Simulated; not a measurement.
TlInTe2 (I4/mcm, No. 140), treated with r²SCAN (PAW).

Settings: plane-wave cutoff 560 eV, 6×6×6 k mesh, Fermi–Dirac smearing 0.01 eV, scalar-relativistic PAW data made under PBE.

Computed at the level's own relaxed cell.

Task: Predict the lattice constant a, band gap, lattice parameter c and direct gap at Γ.

Result: 
lattice constant a: 8.655 Å
band gap: 1.02 eV
lattice parameter c: 7.280 Å
direct gap at Γ: 2.91 eV

Measured, for comparison: band gap 0.75 ± 0.05 eV (temperature not stated, midpoint of the printed range, thermal gap, spread of authors; as tabulated in arXiv:0804.1639).

Note: for a layered or molecular solid the relaxed cell lies over 5 % above the published volume, where the minimum can be shallow; the cell comes from a level without a dispersion term, which matters for the spacing of layers, chains or molecules; the volume lies 5 % above that of the published cell.

Spin–orbit coupling is not included; with these elements it can move the gap by several tenths of an eV or more.

The program is a first-principles code.
